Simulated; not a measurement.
We consider cubic perovskite SrTiO3 (cubic form, which distorts at low temperature), described by PBE (PAW).

Settings: plane-wave cutoff 520 eV, 6×6×6 k mesh, no spin polarisation, scalar-relativistic PAW data made under PBE.

The cell has the measured lattice: a = 3.9050 Å, b = 3.9050 Å, c = 3.9050 Å, α = 90.00°, β = 90.00°, γ = 90.00°.

Question: Give the computed Voigt–Reuss–Hill bulk modulus, polycrystal shear modulus (Hill average), elastic constant C12, Young modulus, elastic constant C11 and elastic constant C44.

Answer: 
* **Voigt–Reuss–Hill bulk modulus**: 189 GPa
* **polycrystal shear modulus (Hill average)**: 116 GPa
* **elastic constant C12**: 109 GPa
* **Young modulus**: 290 GPa
* **elastic constant C11**: 349 GPa
* **elastic constant C44**: 114 GPa

Measured, for comparison: elastic constant C12 103 GPa, elastic constant C11 318 GPa, elastic constant C44 124 GPa (273 K, not corrected to a static lattice; as tabulated in Frostenson et al. (2021), arXiv:2109.07393). Computed (rounded) less measured: elastic constant C12 +6 %, elastic constant C11 +10 %, elastic constant C44 -8 %. A static lattice is as a rule a little smaller and stiffer than an uncorrected measurement, which narrows the difference in the elastic constant C12, elastic constant C11 and would widen misses of the other sign.

Note: the cell isn't this level's own, so it is under some stress, which shifts stiffness and frequencies.

Elastic constants are with the ions relaxed.

Computing time: about 60 core-seconds (a rough figure).
